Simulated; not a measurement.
Screening note. When phonons scatter at every half wavelength, the thermal conductivity falls to a floor that sound speeds and atom density alone fix.

The reference row is MgO. High-temperature limit of the Cahill–Pohl model. A layer 20 nm thick carries 3 GW/m².

Levels of theory: v_l, v_t, Young's modulus: r²SCAN, elastic tensor, Hill average; volume per atom: r²SCAN, relaxed cell; gap: r²SCAN.

Runs started from generated or typed cells of the structure named: MgO; MgSe. Spin–orbit coupling is left out unless named; in separate runs it moves the gap by CsBr −0.17 eV (r²SCAN), AgBr −0.08 eV (r²SCAN), KBr −0.16 eV (r²SCAN), SrTe −0.27 eV (r²SCAN), MgSe −0.14 eV (r²SCAN); it moves the gap of SrO by under 0.05 eV.

```
crystal                     v_l (km/s)  v_t (km/s)  V (Å³/atom)  Young's modulus (GPa)  E_g (eV)  measured κ near 300 K (W/(m·K))
--------------------------  ----------  ----------  -----------  ---------------------  --------  -------------------------------
CsBr (CsCl type)                  2.52        1.45        40.41                   23.1      5.19                                –
AgBr (rock salt)                  3.02        1.25        24.20                   28.2      1.29                                –
KBr (rock salt)                   3.17        1.78        36.08                   22.0      5.07                             3.40
SrO (rock salt)                   5.88        3.46        17.17                    148      3.80                                –
MgO (rock salt), reference        9.82        6.12         9.29                    319      5.69                                –
KCl (rock salt)                   4.08        2.29        31.15                   26.5      5.83                             7.10
SrTe (rock salt)                  3.70        2.18        37.69                   55.5      2.17                                –
MgSe (rock salt)                  5.54        3.33        20.48                    113      2.48                                –
```

The figures follow from the printed values by these rules: κ_min = k_B n^(2/3)(v_l + 2v_t)/2.48 = 0.5567 (v_l + 2v_t)/V^(2/3); drop = flux × thickness/κ_min; relative value = κ_min/κ_min,ref.

Q: Work out κ_min, temperature drop and relative κ_min for AgBr.

A: 
- κ_min = 0.5567 × (3.02 + 2 × 1.25)/24.20^(2/3) = 0.367 W/(m·K)
- temperature drop: 3 GW/m² × 20 nm/0.367 = 160 K
- relative κ_min: 0.367/2.779 = 0.13

Q: Rank all rows by relative κ_min, lowest first.

A: The same steps for every row:

| crystal | κ_min (W/(m·K)) | temperature drop (K) | κ_min (relative) |
|---|---|---|---|
| CsBr (CsCl type) | 0.256 | 230 | 0.09 |
| AgBr (rock salt) | 0.367 | 160 | 0.13 |
| KBr (rock salt) | 0.343 | 170 | 0.12 |
| SrO (rock salt) | 1.071 | 56 | 0.39 |
| MgO (rock salt), reference | 2.779 | 22 | 1.00 |
| KCl (rock salt) | 0.487 | 120 | 0.18 |
| SrTe (rock salt) | 0.399 | 150 | 0.14 |
| MgSe (rock salt) | 0.907 | 66 | 0.33 |

By relative κ_min (lowest first): CsBr (0.09 ± 0.0021), KBr (0.12 ± 0.0027), AgBr (0.13 ± 0.0030), SrTe (0.14 ± 0.0032), KCl (0.18 ± 0.0039), MgSe (0.33 ± 0.0073), SrO (0.39 ± 0.0086), MgO (1.00 ± 0.022). The ± follows from allowances picked for this note (v_l 3 %, v_t 3 %, volume per atom 1 %), carried to first order and added in quadrature, each row's own inputs moving alone; ≈ joins neighbours closer than their two ± added in quadrature. 7 of the 7 others clearly beat the reference on this figure.

Q: How does κ_min vary with Young's modulus across these crystals?

A: κ_min rises with Young's modulus in these rows (rank correlation 0.90 over 8 rows). The usual reason: stiff bonds mean fast sound.

κ_min estimates the floor for disordered forms near or above the Debye temperature; it is no prediction for the crystal, which as a rule conducts more, and far more where bonds are stiff. Only crystals with gaps over 1.2 eV at this level were drawn, so that electrons carry little heat when undoped. Where several phases of a formula are at hand, those over 0.1 eV/atom above the lowest were not drawn (by r²SCAN where it compared them, else by the largest value; a layered or molecular lowest phase counts only with a dispersion term); other phases could lie lower still. Crystals of Pb, Bi, Tl or Hg, those whose gap spin–orbit coupling moves by over 0.3 eV, and those of Te, I or Sb with no such test at hand were not drawn. Each row is the phase named, which need not be the stable one under ambient conditions. The rows are a sample and no shortlist: familiar crystals first, some related and some not, whatever their agreement with measurement; tables with many equal figures were not kept. Limits of the draw: no hydrogen; for moduli and speeds, an anisotropy index under 2.5, no layered crystals; no unfamiliar magnets, and cubic perovskites only if shown or known to be stable. As a rule kept out of such tables: 4f compounds, open-shell compounds run without a Hubbard term, cells found unstable in the tests at hand, cells close to a higher symmetry, and runs set to a pressure or over 12 % in volume from the crystal's fullest run. A dash marks a value that is not given here.

A measured value of the kinds listed is shown where the reference table holds a checked lead value of that kind for the structure, not marked there as doubtful, approximate or recalled, whatever its agreement with ours; values from the Materials Project, the COD, web pages and sources after 2024 are not used, and direct gaps only where our runs find the gap direct. Measured values: KBr κ near 300 K (lattice; room temperature; 300 K), KCl κ near 300 K (lattice; room temperature; 300 K), as given in Toher et al. 2017, arXiv:1611.05714. Differences from them hold thermal and zero-point effects unless the basis says static lattice.
